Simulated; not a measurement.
# SiH₄O (singlet): one geometry, many settings at scale of all distances = 1.000

What do other methods and options give for SiH₄O (singlet) at this geometry, and how long do they take?

Program: an electronic-structure code, Gaussian basis. Level of theory: the settings change from run to run. These are calculated values, not measurements.

25 further runs of the same task are left out: 24 that didn't finish, 1 set aside as unsound or not needed.

### 1 What is computed

The geometry derives from a PBE0/def2-TZVP stationary point (not a proven minimum). All distances are scaled together.

6 atoms, charge 0, spin multiplicity 1.

Atoms are counted from 1 here; the program's logs count them from 0.

Bond lengths: Si1–O2 1.648 Å, Si1–H3 1.489 Å, Si1–H4 1.481 Å, Si1–H5 1.489 Å, O2–H6 0.958 Å. Angles: O2–Si1–H3 111.7°, O2–Si1–H4 105.9°, O2–Si1–H5 111.7°, H3–Si1–H4 109.9°, H3–Si1–H5 107.9°, H4–Si1–H5 109.9°, Si1–O2–H6 117.8°.

Coordinates:

| atom | x (Å) | y (Å) | z (Å) |
| --- | --- | --- | --- |
| Si1 | 0.00000 | -0.02482 | 0.56001 |
| O2 | 0.00000 | 0.09662 | -1.08344 |
| H3 | 1.20356 | -0.74625 | 1.05776 |
| H4 | 0.00000 | 1.36512 | 1.06996 |
| H5 | -1.20356 | -0.74625 | 1.05776 |
| H6 | 0.00000 | -0.71476 | -1.59189 |

### 2 BCCD on UHF/6-31G*

in.yaml reads:

```yaml
crystal:
  periodic: [false, false, false]
  atoms:
    - {symbol: Si, position_ang: [0.000000, -0.024816, 0.560007]}
    - {symbol: O, position_ang: [0.000000, 0.096617, -1.083436]}
    - {symbol: H, position_ang: [1.203564, -0.746254, 1.057763]}
    - {symbol: H, position_ang: [0.000000, 1.365115, 1.069958]}
    - {symbol: H, position_ang: [-1.203564, -0.746254, 1.057763]}
    - {symbol: H, position_ang: [0.000000, -0.714756, -1.591887]}
basis:
  gaussian: {orbitals: "6-31G*"}
magnetization: {spin_polarized: true, initial_magnetization: 0}
correlation: {method: bccd, electrons: all, diis_vectors: 12}
scf: {omitted_lower_state_checks: [cluster_reference]}
```

Started as:

```bash
$ dft run in.yaml --threads 1 --pin off --events-out ev --progress --plain --max-ram 2393MiB
```

What it wrote:

```text
Functional definition: HF
  name "HF"
  cite "Fock, Z. Phys. 61, 126 (1930) doi:10.1007/BF01340294"
  parent pbe
  exchange = exact_x
  correlation = 0
these checks for a lower state are left out or cut short: cluster_reference
419 factors; integrals over basis functions are off by at most 1.2e-3 eV
mean field evaluation 1: about -9960.9060 eV, gradient 2.2e1 eV
mean field evaluation 2: about -9960.9342 eV, gradient 2.2e1 eV
mean field evaluation 4: about -9962.8897 eV, gradient 1.4e0 eV
mean field evaluation 8: about -9962.9065 eV, gradient 5.3e-4 eV
mean field -9962.90647092 eV, -366.1300597058 hartree, gradient 1.6e-6 eV, S^2 0.000000; 0 other end points of the search recorded, 0 dependent functions left out
reference -9962.90647092 eV, -366.1300597058 hartree; 13, 13 occupied and 29, 29 virtual orbitals, 419 factors
second order -7.43666730 eV of doubles, -0.00000000 eV of singles
cycle   1  -7.78090561 eV  change   -3.4e-1 eV  update   6.5e-2
cycle   2  -7.99455379 eV  change   -2.1e-1 eV  update   2.1e-2
cycle   3  -8.04943106 eV  change   -5.5e-2 eV  update   1.1e-2
cycle   4  -8.04699183 eV  change    2.4e-3 eV  update   2.1e-3
cycle   5  -8.04588784 eV  change    1.1e-3 eV  update   6.5e-4
cycle   6  -8.04572615 eV  change    1.6e-4 eV  update   1.9e-4
cycle   7  -8.04563662 eV  change    9.0e-5 eV  update   5.4e-5
cycle   8  -8.04562882 eV  change    7.8e-6 eV  update   1.8e-5
Total energy: -9970.95209974 eV, -366.4257311115 hartree
Checks for a lower state left out: cluster_reference
```

It took 1.5 s on 1 thread of Arm Neoverse V1, shared host.

From the report: ⟨S²⟩ of the determinant 0.000 (pure singlet: 0.00); correlation -8.0456 eV; largest double amplitude 0.03.

### 3 CCSD on UHF/cc-pVDZ

Changes to in.yaml since step 2:

```diff
@@ -10,5 +10,5 @@
 basis:
-  gaussian: {orbitals: "6-31G*"}
+  gaussian: {orbitals: cc-pVDZ}
 magnetization: {spin_polarized: true, initial_magnetization: 0}
-correlation: {method: bccd, electrons: all, diis_vectors: 12}
-scf: {omitted_lower_state_checks: [cluster_reference]}
+correlation: {method: ccsd, electrons: outside_noble_gas}
+output: {forces: true}
```

Same command.

What it wrote, shortened:

```text
Functional definition: HF
  name "HF"
  cite "Fock, Z. Phys. 61, 126 (1930) doi:10.1007/BF01340294"
  parent pbe
[...]
482 factors; integrals over basis functions are off by at most 1.4e-3 eV
[...]
mean field -9963.51130894 eV, -366.1522870929 hartree, gradient 2.5e-6 eV, S^2 0.000000; 0 other end points of the search recorded, 0 dependent functions left out
6 core orbitals not correlated: weight in the atoms' cores, before any rotation towards them, 1.000 or more for the frozen orbitals, at most 0.000 for the correlated occupied ones
reference -9963.51130894 eV, -366.1522870929 hartree; 7, 7 occupied and 39, 39 virtual orbitals, 482 factors
second order -8.05964880 eV of doubles, -0.00000000 eV of singles
cycle   1  -8.52123351 eV  change   -4.6e-1 eV  update   6.8e-2
[...]
cycle  10  -8.82620381 eV  change    1.6e-6 eV  update   2.3e-6
[...]
Total energy: -9972.33751274 eV, -366.4766441001 hartree
Atom 0 at     0.000000    -0.024816     0.560007 Å, force    -0.000000    -0.154959     1.176731 eV/Å
Atom 1 at     0.000000     0.096617    -1.083436 Å, force     0.000000     0.417497    -1.268952 eV/Å
Atom 2 at     1.203564    -0.746254     1.057763 Å, force     0.057293    -0.034131     0.072234 eV/Å
Atom 3 at     0.000000     1.365115     1.069958 Å, force     0.000000     0.059838     0.038224 eV/Å
Atom 4 at    -1.203564    -0.746254     1.057763 Å, force    -0.057293    -0.034131     0.072234 eV/Å
Atom 5 at     0.000000    -0.714756    -1.591887 Å, force     0.000000    -0.254115    -0.090470 eV/Å
Dipole moment:    -0.000000    -0.279382    -0.052357 e Å
```

It took 3.7 s on 1 thread of Arm Neoverse V1, shared host.

From the report: ⟨S²⟩ of the determinant 0.000 (pure singlet: 0.00); correlation -8.8262 eV; T1 0.011; largest double amplitude 0.03.

### 4 BCCD(T)/cc-pVDZ

Changes to in.yaml since step 3:

```diff
@@ -11,4 +11,4 @@
   gaussian: {orbitals: cc-pVDZ}
-magnetization: {spin_polarized: true, initial_magnetization: 0}
-correlation: {method: ccsd, electrons: outside_noble_gas}
-output: {forces: true}
+magnetization: {spin_polarized: false}
+hamiltonian: {xc: {name: PBE0}}
+correlation: {method: bccd_t, electrons: outside_noble_gas}
```

Same command.

What it wrote, shortened:

```text
Functional definition: PBE0
  name "PBE0"
  cite "Adamo & Barone, J. Chem. Phys. 110, 6158 (1999) doi:10.1063/1.478522"
  cite "Perdew, Burke & Ernzerhof, Phys. Rev. Lett. 77, 3865 (1996) doi:10.1103/PhysRevLett.77.3865"
  parent pbe
[...]
482 factors; integrals over basis functions are off by at most 1.4e-3 eV
[...]
mean field -9984.69869473 eV, -366.9309091595 hartree, gradient 7.3e-6 eV, S^2 0.000000; 0 other end points of the search recorded, 0 dependent functions left out
6 core orbitals not correlated: weight in the atoms' cores, before any rotation towards them, 1.000 or more for the frozen orbitals, at most 0.000 for the correlated occupied ones
reference -9963.19821443 eV, -366.1407810819 hartree; 7, 7 occupied and 39, 39 virtual orbitals, 482 factors
second order -8.32421419 eV of doubles, -0.21161336 eV of singles
cycle   1  -8.78343898 eV  change   -2.5e-1 eV  update   7.1e-2
[...]
cycle   8  -9.07808115 eV  change    1.1e-5 eV  update   1.2e-5
perturbative correction -0.17897336 eV, -0.0065771497 hartree
Total energy: -9972.45526894 eV, -366.4809715604 hartree
```

Run time: 1.6 s. Hardware: 1 thread of Arm Neoverse V1, shared host.

From the report: correlation -9.2571 eV; largest double amplitude 0.03.

### 5 CASCI(8,6)/STO-3G

Changes to in.yaml since step 4:

```diff
@@ -10,5 +10,4 @@
 basis:
-  gaussian: {orbitals: cc-pVDZ}
-magnetization: {spin_polarized: false}
-hamiltonian: {xc: {name: PBE0}}
-correlation: {method: bccd_t, electrons: outside_noble_gas}
+  gaussian: {orbitals: STO-3G}
+correlation: {active_space: {window: {electrons: 8, orbitals: 6}, fixed_orbitals: true}}
+output: {forces: true}
```

The command is unchanged.

What it wrote, shortened:

```text
Functional definition: HF
  name "HF"
  cite "Fock, Z. Phys. 61, 126 (1930) doi:10.1007/BF01340294"
  parent pbe
[...]
214 factors; integrals over basis functions are off by at most 4.9e-5 eV
[...]
mean field -9844.05411325 eV, -361.7623161225 hartree, gradient 2.4e-6 eV, S^2 0.000000; 0 other end points of the search recorded, 0 dependent functions left out
reference -9844.05411325 eV, -361.7623161225 hartree; 13, 13 occupied and 5, 5 virtual orbitals, 214 factors
state -9844.35918766 eV, -361.7735274000 hartree
[...]
Total energy: -9844.35918766 eV, -361.7735274000 hartree
Atom 0 at     0.000000    -0.024816     0.560007 Å, force     0.000000    -1.646846     2.860701 eV/Å
Atom 1 at     0.000000     0.096617    -1.083436 Å, force     0.000000     2.632882    -1.493111 eV/Å
Atom 2 at     1.203564    -0.746254     1.057763 Å, force    -1.398994     0.776000    -0.376510 eV/Å
Atom 3 at     0.000000     1.365115     1.069958 Å, force     0.000000    -1.106398    -0.876940 eV/Å
Atom 4 at    -1.203564    -0.746254     1.057763 Å, force     1.398994     0.776000    -0.376510 eV/Å
Atom 5 at     0.000000    -0.714756    -1.591887 Å, force    -0.000000    -1.431638     0.262369 eV/Å
Dipole moment:     0.000000    -0.256388     0.049367 e Å
```

Run time: 0.15 s. Hardware: 1 thread of Arm Neoverse V1, shared host.

From the report: 113 determinants; active occupations 2.00, 2.00, 1.99, 1.99, 0.01, 0.01.

### 6 MP2 on RHF/cc-pVDZ

Changes to in.yaml since step 5:

```diff
@@ -10,4 +10,4 @@
 basis:
-  gaussian: {orbitals: STO-3G}
-correlation: {active_space: {window: {electrons: 8, orbitals: 6}, fixed_orbitals: true}}
-output: {forces: true}
+  gaussian: {orbitals: cc-pVDZ}
+magnetization: {spin_polarized: false}
+correlation: {method: mp2, electrons: outside_noble_gas}
```

The command is unchanged.

What it wrote:

```text
Functional definition: HF
  name "HF"
  cite "Fock, Z. Phys. 61, 126 (1930) doi:10.1007/BF01340294"
  parent pbe
  exchange = exact_x
  correlation = 0
482 factors; integrals over basis functions are off by at most 1.4e-3 eV
mean field evaluation 1: about -9961.5430 eV, gradient 3.1e1 eV
mean field evaluation 2: about -9961.5460 eV, gradient 3.1e1 eV
mean field evaluation 4: about -9963.4956 eV, gradient 2.0e0 eV
mean field evaluation 8: about -9963.5113 eV, gradient 2.5e-4 eV
mean field -9963.51130894 eV, -366.1522870929 hartree, gradient 1.6e-6 eV, S^2 0.000000; 0 other end points of the search recorded, 0 dependent functions left out
6 core orbitals not correlated: weight in the atoms' cores, before any rotation towards them, 1.000 or more for the frozen orbitals, at most 0.000 for the correlated occupied ones
reference -9963.51130894 eV, -366.1522870929 hartree; 7, 7 occupied and 39, 39 virtual orbitals, 482 factors
second order -8.05964878 eV of doubles, -0.00000000 eV of singles
Total energy: -9971.57095772 eV, -366.4484737226 hartree
```

Run time: 0.27 s. Hardware: 1 thread of Arm Neoverse V1, shared host.

### 7 NEVPT2(14,8)/6-31G*

Changes to in.yaml since step 6:

```diff
@@ -10,4 +10,3 @@
 basis:
-  gaussian: {orbitals: cc-pVDZ}
-magnetization: {spin_polarized: false}
-correlation: {method: mp2, electrons: outside_noble_gas}
+  gaussian: {orbitals: "6-31G*"}
+correlation: {method: sc_nevpt2, electrons: outside_noble_gas, active_space: {window: {electrons: 14, orbitals: 8}}}
```

The command is unchanged.

What it wrote, shortened:

```text
Functional definition: HF
  name "HF"
  cite "Fock, Z. Phys. 61, 126 (1930) doi:10.1007/BF01340294"
  parent pbe
[...]
419 factors; integrals over basis functions are off by at most 1.2e-3 eV
[...]
mean field -9962.90647092 eV, -366.1300597058 hartree, gradient 1.9e-6 eV, S^2 0.000000; 0 other end points of the search recorded, 0 dependent functions left out
reference -9962.90647092 eV, -366.1300597058 hartree; 13, 13 occupied and 29, 29 virtual orbitals, 419 factors
state -9963.47872851 eV, -366.1510897841 hartree
state -9963.47872851 eV, -366.1510897841 hartree; corrected -9969.14984315 eV, -366.3594994034 hartree
state -9963.34048315 eV, -366.1460093610 hartree
state -9963.34048315 eV, -366.1460093610 hartree; corrected -9969.12725680 eV, -366.3586693701 hartree
state -9963.47872851 eV, -366.1510897841 hartree; corrected -9969.14984315 eV, -366.3594994034 hartree
Total energy: -9969.14984315 eV, -366.3594994034 hartree
```

It took 0.93 s on 1 thread of Arm Neoverse V1, shared host.

From the report: 40 determinants; active occupations 2.00, 2.00, 2.00, 2.00, 2.00, 2.00, 1.98, 0.02.

### 8 CISD/STO-3G

Changes to in.yaml since step 7:

```diff
@@ -10,3 +10,3 @@
 basis:
-  gaussian: {orbitals: "6-31G*"}
-correlation: {method: sc_nevpt2, electrons: outside_noble_gas, active_space: {window: {electrons: 14, orbitals: 8}}}
+  gaussian: {orbitals: STO-3G}
+correlation: {active_space: {ras: {orbitals: [7, 0, 5], electrons: 14, max_holes: 2, max_particles: 2}, fixed_orbitals: true}}
```

Launched as before.

What it wrote:

```text
Functional definition: HF
  name "HF"
  cite "Fock, Z. Phys. 61, 126 (1930) doi:10.1007/BF01340294"
  parent pbe
  exchange = exact_x
  correlation = 0
214 factors; integrals over basis functions are off by at most 4.9e-5 eV
mean field evaluation 1: about -9842.7055 eV, gradient 1.9e1 eV
mean field evaluation 2: about -9842.7391 eV, gradient 1.9e1 eV
mean field evaluation 4: about -9844.0508 eV, gradient 8.6e-1 eV
mean field evaluation 8: about -9844.0541 eV, gradient 2.1e-6 eV
mean field -9844.05411325 eV, -361.7623161225 hartree, gradient 2.4e-6 eV, S^2 0.000000; 0 other end points of the search recorded, 0 dependent functions left out
reference -9844.05411325 eV, -361.7623161225 hartree; 13, 13 occupied and 5, 5 virtual orbitals, 214 factors
state -9846.72847056 eV, -361.8605969408 hartree
Total energy: -9846.72847056 eV, -361.8605969408 hartree
```

Run time: 0.15 s. Hardware: 1 thread of Arm Neoverse V1, shared host.

From the report: 910 determinants.

### 9 BCCD(T) on RHF/cc-pVDZ

Changes to in.yaml since step 8:

```diff
@@ -10,3 +10,5 @@
 basis:
-  gaussian: {orbitals: STO-3G}
-correlation: {active_space: {ras: {orbitals: [7, 0, 5], electrons: 14, max_holes: 2, max_particles: 2}, fixed_orbitals: true}}
+  gaussian: {orbitals: cc-pVDZ}
+magnetization: {spin_polarized: false}
+correlation: {method: bccd_t, electrons: outside_noble_gas}
+accuracy: high
```

Launched as before.

What it wrote, shortened:

```text
Functional definition: HF
  name "HF"
  cite "Fock, Z. Phys. 61, 126 (1930) doi:10.1007/BF01340294"
  parent pbe
[...]
1168 factors; integrals over basis functions are off by at most 3.8e-9 eV
[...]
mean field -9963.51140852 eV, -366.1522907524 hartree, gradient 2.9e-8 eV, S^2 0.000000; 0 other end points of the search recorded, 0 dependent functions left out
6 core orbitals not correlated: weight in the atoms' cores, before any rotation towards them, 1.000 or more for the frozen orbitals, at most 0.000 for the correlated occupied ones
reference -9963.51140852 eV, -366.1522907524 hartree; 7, 7 occupied and 39, 39 virtual orbitals, 1168 factors
second order -8.05969401 eV of doubles, -0.00000000 eV of singles
cycle   1  -8.52699606 eV  change   -4.7e-1 eV  update   6.8e-2
[...]
cycle  19  -8.81458504 eV  change   8.8e-10 eV  update   1.5e-9
perturbative correction -0.17861066 eV, -0.0065638209 hartree
Total energy: -9972.50460422 eV, -366.4827845986 hartree
```

Wall time 2.2 s (1 thread of Arm Neoverse V1, shared host).

From the report: correlation -8.9932 eV; largest double amplitude 0.03.

### 10 CCSD(T) on UHF/def2-SVP

Changes to in.yaml since step 9:

```diff
@@ -10,5 +10,5 @@
 basis:
-  gaussian: {orbitals: cc-pVDZ}
-magnetization: {spin_polarized: false}
-correlation: {method: bccd_t, electrons: outside_noble_gas}
-accuracy: high
+  gaussian: {orbitals: def2-SVP}
+magnetization: {spin_polarized: true, initial_magnetization: 0}
+correlation: {method: ccsd_t, electrons: outside_noble_gas, diis_vectors: 4}
+output: {forces: true}
```

Same command.

What it wrote, shortened:

```text
Functional definition: HF
  name "HF"
  cite "Fock, Z. Phys. 61, 126 (1930) doi:10.1007/BF01340294"
  parent pbe
[...]
500 factors; integrals over basis functions are off by at most 1.1e-3 eV
[...]
mean field -9959.42653493 eV, -366.0021744170 hartree, gradient 2.0e-6 eV, S^2 0.000000; 0 other end points of the search recorded, 0 dependent functions left out
6 core orbitals not correlated: weight in the atoms' cores, before any rotation towards them, 1.000 or more for the frozen orbitals, at most 0.000 for the correlated occupied ones
reference -9959.42653493 eV, -366.0021744170 hartree; 7, 7 occupied and 39, 39 virtual orbitals, 500 factors
second order -8.01507646 eV of doubles, -0.00000000 eV of singles
cycle   1  -8.47522382 eV  change   -4.6e-1 eV  update   6.6e-2
[...]
cycle  10  -8.77105051 eV  change   -5.0e-6 eV  update   3.2e-6
perturbative correction -0.16045699 eV, -0.0058966855 hartree
[...]
Total energy: -9968.35804243 eV, -366.3304012635 hartree
Atom 0 at     0.000000    -0.024816     0.560007 Å, force     0.000000    -0.029119     0.645985 eV/Å
Atom 1 at     0.000000     0.096617    -1.083436 Å, force     0.000000     0.282667    -0.664013 eV/Å
Atom 2 at     1.203564    -0.746254     1.057763 Å, force    -0.034625     0.015629     0.043296 eV/Å
Atom 3 at     0.000000     1.365115     1.069958 Å, force     0.000000    -0.068066     0.037745 eV/Å
Atom 4 at    -1.203564    -0.746254     1.057763 Å, force     0.034625     0.015629     0.043296 eV/Å
Atom 5 at     0.000000    -0.714756    -1.591887 Å, force     0.000000    -0.216741    -0.106309 eV/Å
Dipole moment:    -0.000000    -0.289553    -0.053192 e Å
```

Run time: 6 s. Hardware: 1 thread of Arm Neoverse V1, shared host.

From the report: ⟨S²⟩ of the determinant 0.000 (pure singlet: 0.00); correlation -8.9315 eV; T1 0.010; largest double amplitude 0.03.

### 11 All runs side by side

Where basis and cores are those of an earlier RCCSDT(Q)/cc-pVDZ run (-9972.5367 eV), and the state is the same kind, the miss against it is given.

| level | correlated | functions | energy (eV) | from RCCSDT(Q) (meV) | time |
| --- | --- | --- | --- | --- | --- |
| BCCD on UHF/6-31G* | all | 42 | -9970.9521 |  | 1.5 s |
| CCSD on UHF/cc-pVDZ | outside noble gas | 52 | -9972.3375 | 199.2 | 3.7 s |
| BCCD(T)/cc-pVDZ (on PBE0 orbitals) | outside noble gas | 52 | -9972.4553 | 81.4 | 1.6 s |
| CASCI(8,6)/STO-3G |  | 18 | -9844.3592 |  | 0.15 s |
| MP2 on RHF/cc-pVDZ | outside noble gas | 52 | -9971.5710 | 965.7 | 0.27 s |
| NEVPT2(14,8)/6-31G* | outside noble gas | 42 | -9969.1498 |  | 0.93 s |
| CISD/STO-3G | outside noble gas | 18 | -9846.7285 |  | 0.15 s |
| BCCD(T) on RHF/cc-pVDZ | outside noble gas | 52 | -9972.5046 | 32.1 | 2.2 s |
| CCSD(T) on UHF/def2-SVP | outside noble gas | 52 | -9968.3580 |  | 6 s |

### 12 Results

| quantity | value |
| --- | --- |
| runs | 9 |
| quickest | CASCI(8,6)/STO-3G, 0.15 s |
| slowest | CCSD(T) on UHF/def2-SVP, 6 s |

**Reading.** Total energies in different bases, with other cores or another treatment of relativity can't be set against each other. CCSD(T) on UHF/def2-SVP took 40 times as long as CASCI(8,6)/STO-3G; the jobs differ in more than the method. Among the correlated runs with a miss given, it spans +32 to +966 meV. Cores frozen from Kohn-Sham orbitals shift the total energy.
